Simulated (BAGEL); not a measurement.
**CH5N (methylamine): HF/3-21G (density fitting with qzvpp-jkfit)**

Aim: the vertical electron affinity of CH5N (methylamine) at HF/3-21G (density fitting with qzvpp-jkfit), from 2 runs. 

The calculation is run with BAGEL 1.2.2.

**What was measured.**

From NIST CCCBDB, for the gas: dipole moment 1.31 D.

The runs below are set against these values where they give the same quantity.

## 1. The molecule

CH5N has 7 atoms, charge 0, and is taken as a singlet. As SMILES, `CN`. The shape is that of a PBE0-D4/def2-TZVP optimisation.

Bond lengths: C1–N2 1.453 Å, C1–H3 1.100 Å, C1–H4 1.092 Å, C1–H5 1.092 Å, N2–H6 1.012 Å, N2–H7 1.012 Å. Angles: C1–N2–H6 110.6°, C1–N2–H7 110.6°, N2–C1–H3 115.4°, N2–C1–H4 109.4°, N2–C1–H5 109.4°, H6–N2–H7 106.7°, H3–C1–H4 107.7°, H3–C1–H5 107.7°, H4–C1–H5 106.9°.

## 2. The energy at HF/3-21G (density fitting with qzvpp-jkfit)

Contents of input.json:

```json
{ "bagel": [

{
  "title": "molecule",
  "basis": "3-21g",
  "df_basis": "qzvpp-jkfit",
  "angstrom": "true",
  "geometry": [
    { "atom": "C", "xyz": [      -0.473800,      -0.138400,      -0.281500 ] },
    { "atom": "N", "xyz": [       0.801600,       0.390900,       0.170500 ] },
    { "atom": "H", "xyz": [      -0.984400,      -0.806400,       0.427500 ] },
    { "atom": "H", "xyz": [      -0.327200,      -0.690700,      -1.212500 ] },
    { "atom": "H", "xyz": [      -1.150500,       0.689300,      -0.505500 ] },
    { "atom": "H", "xyz": [       1.448000,      -0.360600,       0.373500 ] },
    { "atom": "H", "xyz": [       0.686300,       0.915800,       1.027900 ] }
  ]
},

{ "title": "hf", "charge": 0 },

{ "title": "print", "file": "orbitals.molden", "orbitals": "true" }

]}
```

The run is started by

```console
$ BAGEL_NUM_THREADS=1 BAGEL input.json > input.out
```

The log of the run:

```text
* using 1 threads per process

  ===============================================================
  ===============================================================

  *** Geometry ***

  { "atom" : "C", "xyz" : [     -0.895352,     -0.261538,     -0.531958 ] },
  { "atom" : "N", "xyz" : [      1.514804,      0.738694,      0.322198 ] },
  { "atom" : "H", "xyz" : [     -1.860246,     -1.523875,      0.807858 ] },
  { "atom" : "H", "xyz" : [     -0.618318,     -1.305234,     -2.291293 ] },
  { "atom" : "H", "xyz" : [     -2.174130,      1.302588,     -0.955257 ] },
  { "atom" : "H", "xyz" : [      2.736323,     -0.681435,      0.705813 ] },
  { "atom" : "H", "xyz" : [      1.296919,      1.730611,      1.942449 ] },

  Number of auxiliary basis functions:      242

  Since a DF basis is specified, we compute 2- and 3-index integrals:
    o Being stored without compression. Storage requirement is 0.002 GB

  Number of basis functions:       28
  Number of electrons      :       18

    * METHOD: MOLECULE                             0.03

  *** RHF ***

  === Nuclear Repulsion ===
    42.1408785982

      * DIIS with orbital gradients will be used.

  === RHF iteration (3-21g) ===
      0        -94.61355244          0.03429103           0.00
      1        -94.66895815          0.01358229           0.00
      2        -94.67966845          0.00241287           0.00
      3        -94.68007163          0.00035969           0.00
      4        -94.68008886          0.00013394           0.00
      5        -94.68009330          0.00002648           0.00
      6        -94.68009352          0.00000584           0.00
      7        -94.68009353          0.00000070           0.00
      8        -94.68009353          0.00000016           0.00
      9        -94.68009353          0.00000004           0.00
     10        -94.68009353          0.00000002           0.00
     11        -94.68009353          0.00000000           0.00
    * SCF iteration converged.

    * Permanent dipole moment:
           (    0.239846,     0.391228,    -0.483915) a.u.

    * METHOD: HF                                   0.05

    * METHOD: PRINT                                0.00

  ===============================================================
```

It took 0.24 s on 1 thread of Arm Neoverse V2, shared host.

## 3. The doublet anion, same level

Changes to input.json since step 2:

```diff
@@ -6,3 +6,3 @@
   "df_basis": "qzvpp-jkfit",
-  "angstrom": "true",
+  "angstrom": true,
   "geometry": [
@@ -18,5 +18,13 @@
 
-{ "title": "hf", "charge": 0 },
+{
+  "title": "uhf",
+  "charge": -1,
+  "nopen": 1
+},
 
-{ "title": "print", "file": "orbitals.molden", "orbitals": "true" }
+{
+  "title": "print",
+  "file": "orbitals.molden",
+  "orbitals": true
+}
```

The run is started by

```console
$ BAGEL_NUM_THREADS=1 BAGEL input.json > input.out
```

The log of the run:

```text
* using 1 threads per process

  ===============================================================
  ===============================================================

  *** Geometry ***

  { "atom" : "C", "xyz" : [     -0.895352,     -0.261538,     -0.531958 ] },
  { "atom" : "N", "xyz" : [      1.514804,      0.738694,      0.322198 ] },
  { "atom" : "H", "xyz" : [     -1.860246,     -1.523875,      0.807858 ] },
  { "atom" : "H", "xyz" : [     -0.618318,     -1.305234,     -2.291293 ] },
  { "atom" : "H", "xyz" : [     -2.174130,      1.302588,     -0.955257 ] },
  { "atom" : "H", "xyz" : [      2.736323,     -0.681435,      0.705813 ] },
  { "atom" : "H", "xyz" : [      1.296919,      1.730611,      1.942449 ] },

  Number of auxiliary basis functions:      242

  Since a DF basis is specified, we compute 2- and 3-index integrals:
    o Being stored without compression. Storage requirement is 0.002 GB

  Number of basis functions:       28
  Number of electrons      :       18

    * METHOD: MOLECULE                             0.03

  *** Open-shell HF ***

  === Nuclear Repulsion ===
    42.1408785982

      * DIIS with orbital gradients will be used.

  === UHF iteration (3-21g) ===
      0        -94.30238420          0.08282731           0.00
      1        -94.39491706          0.03978561           0.00
      2        -94.41531338          0.02190297           0.00
      3        -94.42283125          0.00129834           0.00
      4        -94.42308439          0.00071364           0.00
      5        -94.42316512          0.00031072           0.00
      6        -94.42323410          0.00012530           0.00
      7        -94.42324469          0.00005980           0.00
      8        -94.42324829          0.00003972           0.00
      9        -94.42324920          0.00002902           0.00
     10        -94.42325038          0.00001461           0.00
     11        -94.42325058          0.00000516           0.00
     12        -94.42325060          0.00000295           0.00
     13        -94.42325061          0.00000159           0.00
     14        -94.42325061          0.00000046           0.00
     15        -94.42325061          0.00000023           0.00
     16        -94.42325061          0.00000006           0.00
     17        -94.42325061          0.00000002           0.00
     18        -94.42325061          0.00000001           0.00
    * SCF iteration converged.

    * S^2 (UHF) is 0.7569

    * Permanent dipole moment:
           (    0.951058,     0.328648,     0.466630) a.u.

    * METHOD: UHF                                  0.12

    * METHOD: PRINT                                0.00

  ===============================================================
```

It took 0.32 s on 1 thread of Arm Neoverse V2, shared host.

## 4. Summary of results

At HF/3-21G (density fitting with qzvpp-jkfit):

| quantity | value |
| --- | --- |
| singlet CH5N: total energy | -94.68009 Eh |
| singlet CH5N: dipole moment | 1.70 D |
| singlet CH5N: HOMO energy | -10.12 eV |
| singlet CH5N: LUMO energy | 7.33 eV |
| singlet CH5N: HOMO–LUMO gap | 17.45 eV |
| doublet anion: total energy | -94.42325 Eh |
| doublet anion: ⟨S²⟩ | 0.757 |
| vertical electron affinity (to the doublet anion) | -6.989 eV |

The anion lies 6.99 eV (674 kJ/mol) above the neutral: the electron isn't bound at this level, and such a value depends on the basis. Without diffuse functions anions come out too high. Hartree–Fock misses the correlation that binds many anions. At HF/3-21G: Experiment gives 1.31 D for the dipole moment (NIST CCCBDB), so the computed value is 0.39 D (29 %) too high.
